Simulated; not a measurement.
Species: CN, charge 0, doublet. CN (SMILES [C]#N, doublet).
B3LYP-D3(BJ)/def2-TZVP minimum from the program:
```xyz
2

C      0.0000     0.0000    -0.6258
N      0.0000     0.0000     0.5364
```
Charge 0, spin multiplicity 2.

Total energies in hartree. UHF or UKS for unpaired electrons; spin-orbit terms are left out. Cores are frozen in correlated methods. No relativity. The UHF reference of CN ([C]#N, doublet) is spin-contaminated (<S^2> up to 0.37 over the pure value in the sets run).

| species | HF/cc-pVTZ | CCSD(T)/cc-pVTZ | HF/cc-pVQZ | CCSD(T)/cc-pVQZ | CCSDT(Q)/cc-pVQZ |
|---|---|---|---|---|---|
| 1: CN (SMILES [C]#N, doublet) | -92.23520 | -92.56541 | -92.24165 | -92.58980 | -92.59427 |
| 2: C (triplet) | -37.69157 | -37.78076 | -37.69331 | -37.78654 | -37.78704 |
| 3: N (quartet) | -54.40069 | -54.51471 | -54.40372 | -54.52482 | -54.52521 |

Work out the enthalpy of formation at 298 K (by atomisation, with harmonic B3LYP-D3(BJ) thermal terms and the atoms' measured values of the G2/97 table; no spin-orbit terms) in kJ/mol: take Hartree-Fock from cc-pVQZ, extrapolate the CCSD(T) correlation energy as X^-3 (X = 3, 4), and add CCSDT(Q) - CCSD(T) in cc-pVQZ. The further terms named in the bracket sum to +0.45637 hartree. 1 hartree = 2625.5 kJ/mol.


Species 1: correlation (64·(-0.34815) - 27·(-0.33021))/37 = -0.36124; step -0.00447; E1 = -92.24165 + (-0.36124) + (-0.00447) = -92.60736
Species 2: correlation (64·(-0.09323) - 27·(-0.08919))/37 = -0.09618; step -0.00050; E2 = -37.69331 + (-0.09618) + (-0.00050) = -37.78999
Species 3: correlation (64·(-0.12110) - 27·(-0.11402))/37 = -0.12627; step -0.00039; E3 = -54.40372 + (-0.12627) + (-0.00039) = -54.53038
+1·E1 -1·E2 -1·E3 +0.45637 = 0.16938 hartree = 444.7 kJ/mol. Measured: 104.9 kcal/mol, 438.9 kJ/mol (G2/97 table in ASE (Curtiss et al.)); atomic spin-orbit terms, which the calculations lack, would raise the computed values. The composite differs from it by +5.8 kJ/mol; core, relativistic and spin-orbit terms are not in it.
